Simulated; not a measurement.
**Computed properties of Sr**

Sr:
```xyz
1
Lattice="0.0000 2.8917 2.8917 2.8917 0.0000 2.8917 2.8917 2.8917 0.0000" Properties=species:S:1:pos:R:3 pbc="T T T"
Sr     0.0000     0.0000     0.0000
```

Space group Fm-3m (No. 225), fcc (Cu type); conventional cell a = 5.783 Å, b = 5.783 Å, c = 5.783 Å, α = 90.00°, β = 90.00°, γ = 90.00°.

Method: LDA in a plane-wave PAW code. Geometry: relaxed at this level of theory. Other levels are named where they apply.

**Cell and energy**

```yaml
volume_per_atom: 48.36 Å³
density: 3.01 g/cm³
```

**Electronic structure**

```yaml
electronic_character: metallic (no gap)
Density of states at the Fermi level: 0.37 states/eV per atom (mean over ±0.08 eV)
```

Measured values beside these (the calculation is for a static lattice, so differences also hold thermal and zero-point effects unless the basis says static lattice):

| quantity | measured | LDA | basis and source |
|---|---|---|---|
| a (Å) | 6.045 | 5.783 | static lattice; 0 K; as given in Gábor I. Csonka, John P. Perdew, Adrienn Ruzsinszky et al., Physical Review B (2009), arXiv:0903.4037 |

The cell was relaxed with LDA under the symmetry of its start. The volume lies 12 % below the measured one (static lattice; 0 K; as given in Gábor I. Csonka, John P. Perdew, Adrienn Ruzsinszky et al., Physical Review B (2009), arXiv:0903.4037). Spin–orbit coupling is left out wherever it is not named.

Potentials: the earlier of the program's two PAW sets. The files were generated under PBE; for other functionals the program regenerates the frozen cores, and for LDA and PBEsol the local potential too.
